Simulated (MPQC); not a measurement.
# C4H4N2 (SMILES c1cnccn1): UPBE/3-21G

Aim: the energy change on altering one bond length of C4H4N2 at UPBE/3-21G, from 2 runs. 

Program for the calculation: MPQC 2.3.1.

**What is known from experiment.**

Pyrazine is a planar aromatic ring with two nitrogen atoms opposite each other, whose lone pairs (n) lie in the ring plane and whose π orbitals extend above and below it.

X-ray absorption of the vapour probes the empty orbitals from the 1s levels. At the carbon K-edge, the ground state has pre-edge peaks at 285.3 eV (1s → 1π*) and 285.8 eV (1s → 2π*), a σ*/Rydberg shoulder near 288.2 eV and a 3π* peak near 289.1 eV [2]. At the nitrogen K-edge, the 1π* and 3π* peaks lie at 398.7 and 402.9 eV [2]. The pre-edge positions come from earlier synchrotron work, to which the energy scale was aligned [2]. The 1π*–3π* separations, 3.8 eV for carbon and 4.2 eV for nitrogen, are unaffected by a uniform offset. A non-relativistic calculation should place the absolute energies too low, by roughly 0.1 eV for carbon and 0.2 eV for nitrogen.

Excitation at 266 nm opens vacancies in the π and n orbitals, giving transient bands assigned with the help of calculated spectra [2]:

- **¹B₂u (ππ*):** C 1s → π at 281.4 eV, seen only in about the first 50 fs [2].
- **¹B₃u (nπ*):** C 1s → π* at 287.2 eV; N 1s → n, 1π* and 3π* near 395.3, 397.6 and 401 eV [2].
- **¹Au (nπ*):** C 1s → π* at 284.2 eV; N 1s → n and 1π* at about 396.4 and 399.5 eV [2].

A carbon 1s → n band centred at 282.2 eV, initially broad, is shared by both nπ* states [2]. These bands belong to moving molecules, so a spectrum computed at one fixed geometry is not their direct counterpart.

The ring mode Q6a in S₁ (¹B₃u) appears as quantum beats in time-resolved photoelectron imaging of a molecular beam. Their Fourier transform gives 560 ± 40 cm⁻¹ for pyrazine-h4 and 550 ± 40 cm⁻¹ for pyrazine-d4, assigned by agreement with the known S₁ frequencies [1]. The difference lies well within the uncertainties and does not determine the isotope shift.

Sources

[1] "Ultrafast Internal Conversion of Aromatic Molecules Studied by Photoelectron Spectroscopy using Sub-20 fs Laser Pulses" (2014, doi:10.3390/molecules19022410)
[2] "Electronic dynamics created at conical intersections and its dephasing in aqueous solution" (2024, doi:10.1038/s41567-024-02703-w)

The runs below aren't set against these values.

## (1) Starting point

C4H4N2: 10 atoms, total charge 0, spin state singlet. As SMILES, `c1cnccn1`. Geometry: relaxed at PBE0-D4/def2-TZVP.

Bond lengths: C1–C2 1.388 Å, C2–N3 1.327 Å, N3–C4 1.327 Å, C4–C5 1.388 Å, C1–N6 1.327 Å, C5–N6 1.327 Å, C1–H7 1.086 Å, C2–H8 1.086 Å, C4–H9 1.086 Å, C5–H10 1.086 Å. Some angles: C1–C2–N3 122.0°, C2–C1–N6 122.0°, C2–N3–C4 116.1°, N3–C4–C5 122.0°, C4–C5–N6 122.0°, C1–N6–C5 116.1°, C1–C2–H8 120.8°, N3–C2–H8 117.2°, C2–C1–H7 120.8°, N6–C1–H7 117.2°. A long contact: C2–C5 2.645 Å.

## (2) The energy at UPBE/3-21G

input.in

```
% C4H4N2
optimize: no
method: UKS (xc = PBE grid = medium)
basis: 3-21G
charge: 0
symmetry: auto
molecule: (bohr)
  C  0.90064347 -1.79089345 -1.51215884
  C  -0.94221745 -2.29998567 0.28459275
  N  -1.83794763 -0.52175338 1.80790098
  C  -0.86927402 1.77161824 1.51310371
  C  0.97358690 2.28071046 -0.28345892
  N  1.86950606 0.50247818 -1.80676715
  H  1.60891282 -3.27413948 -2.74142569
  H  -1.71095803 -4.19141254 0.49548619
  H  -1.57754337 3.25486428 2.74237055
  H  1.74232749 4.17213734 -0.49454133
memory: 1000000000
checkpoint: no
```

Command:

```console
mpqc -o input.out input.in
```

The program printed:

```text
MPQC: Massively Parallel Quantum Chemistry
                                   Version 2.3.1

  Using IntegralV3 by default for molecular integrals evaluation

  Molecule: setting point group to c1

      USCF::init: total charge = 0

      alpha = [ 21 ]
      beta  = [ 21 ]

  USCF::init: total charge = 0

  alpha = [ 21 ]
  beta  = [ 21 ]

  Molecular formula C4H4N2

  MPQC options:
    matrixkit     = <ReplSCMatrixKit>
    restart       = no
    checkpoint    = no
    savestate     = no
    do_energy     = yes
    do_gradient   = no
    optimize      = no
    write_pdb     = no
    print_mole    = yes
    print_timings = yes

  SCF::compute: energy accuracy = 1.0000000e-06

  nuclear repulsion energy =  209.9291676307

  Projecting guess wavefunction into the present basis set

      SCF::compute: energy accuracy = 1.0000000e-06

      nuclear repulsion energy =  209.9291676307

      Starting from core Hamiltonian guess

[... 7 lines left out ...]
      iter     3 energy = -259.3711930071 delta = 2.41058e-02
[... 2 lines left out ...]
      iter     6 energy = -259.3789944961 delta = 1.00137e-03
[... 2 lines left out ...]
      iter     9 energy = -259.3790060892 delta = 2.00827e-05
[... 6 lines left out ...]
      total scf energy = -259.3794264198
[... 18 lines left out ...]
  Integrated electron density error = 0.000273680665
[... 2 lines left out ...]
  iter     3 energy = -262.5170868631 delta = 5.43180e-03
[... 2 lines left out ...]
  Integrated electron density error = -0.000020569955
[... 1 line left out ...]
  Integrated electron density error = -0.000020546462
  iter     6 energy = -262.5217174438 delta = 2.21288e-04
  Integrated electron density error = -0.000020531390
[... 1 line left out ...]
  Integrated electron density error = -0.000020529571
[... 1 line left out ...]
  Integrated electron density error = -0.000020529672
  iter     9 energy = -262.5217216538 delta = 1.10891e-05
  Integrated electron density error = -0.000020529722
[... 1 line left out ...]
  Integrated electron density error = -0.000020529688
[... 6 lines left out ...]
Value of the MolecularEnergy: -262.5217219918
[... 24 lines left out ...]
    Electronic basis:
      GaussianBasisSet:
        nbasis = 62
        nshell = 26
        nprim  = 48
        name = "3-21G"
    Natural Population Analysis:
       n   atom    charge     ne(S)     ne(P)
        1    C   -0.044107  2.948274  3.095833
        2    C   -0.044119  2.948269  3.095850
        3    N   -0.392075  3.382524  4.009550
[... 6 lines of this table left out ...]
       10    H    0.240169  0.759831

    SCF Parameters:
      maxiter = 100
      density_reset_frequency = 10
      level_shift = 0.250000

    UnrestrictedSCF Parameters:
      charge = 0
      nalpha = 21
      nbeta = 21
      alpha = [ 21 ]
      beta  = [ 21 ]

    Functional:
      Standard Density Functional: PBE
      Sum of Functionals:
        +0.0000000000000000 Hartree-Fock Exchange
        +1.0000000000000000
          Object of type PBEXFunctional
        +1.0000000000000000
          Object of type PBECFunctional
    Integrator:
      RadialAngularIntegrator:
        Pruned medium grid employed
                          CPU Wall
mpqc:                    8.21 8.21
  NAO:                   0.00 0.00
  calc:                  8.19 8.19
[... 11 lines of this table left out ...]
  input:                 0.01 0.01
```

Wall time 8.4 s (1 thread of Arm Neoverse V2, shared host); peak memory 0.12 GiB.

## (3) The distorted shape

run.in

```
% UKS/3-21G
method: UKS (xc = PBE grid = medium)
molecule: (bohr)
  C    1.46722872  -2.97742603  -2.49551941
  C   -0.37563220  -3.48651824  -0.69876781
  N   -1.27136238  -1.70828596   0.82454042
  C   -0.30268877   0.58508566   0.52974315
  C    1.54017214   1.09417788  -1.26681948
  N    2.43609130  -0.68405440  -2.79012771
  H    2.17549807  -4.46067206  -3.72478625
  H   -1.14437279  -5.37794512  -0.48787437
  H   -1.57754337   3.25486428   2.74237055
  H    2.30891273   2.98560476  -1.47790189
symmetry: auto
checkpoint: no
basis: 3-21G
memory: 1000000000
optimize: no
```

Command:

```console
mpqc -o run.out run.in
```

The program printed, cut to the lines that bear on the results:

```text
MPQC: Massively Parallel Quantum Chemistry
[...]
      USCF::init: total charge = 0
[...]
      iter     5 energy = -259.1624819829 delta = 4.58367e-03
[...]
  Integrated electron density error = 0.000602619077
[... 4 lines left out ...]
[...]
  Integrated electron density error = -0.000019081617
[... 4 lines left out ...]
[...]
  iter    13 energy = -262.4062884720 delta = 6.53413e-06
  Integrated electron density error = -0.000019085662
[... 1 line left out ...]
  Integrated electron density error = -0.000019085806
[... 1 line left out ...]
  Integrated electron density error = -0.000019085708
[... 1 line left out ...]
  Integrated electron density error = -0.000019085623
[... 6 lines left out ...]
Value of the MolecularEnergy: -262.4062884910
[...]
        nbasis = 62
[...]
      nalpha = 21
      nbeta = 21
[...]
```

It took 14 s on 1 thread of Arm Neoverse V2, shared host; peak memory 0.16 GiB.

## (4) Summary of results

Level: UPBE/3-21G.

| quantity | value |
| --- | --- |
| first shape: total energy | -262.52172 Eh |
| distorted shape: total energy | -262.40629 Eh |
| energy change with the C4–H9 bond stretched from 1.086 to 1.955 Å | 3.141 eV |

What this shows: With the C4–H9 bond stretched from 1.086 to 1.955 Å the energy rises by 3.14 eV (303 kJ/mol). The first shape isn't relaxed at this level, so the change isn't measured from a minimum.
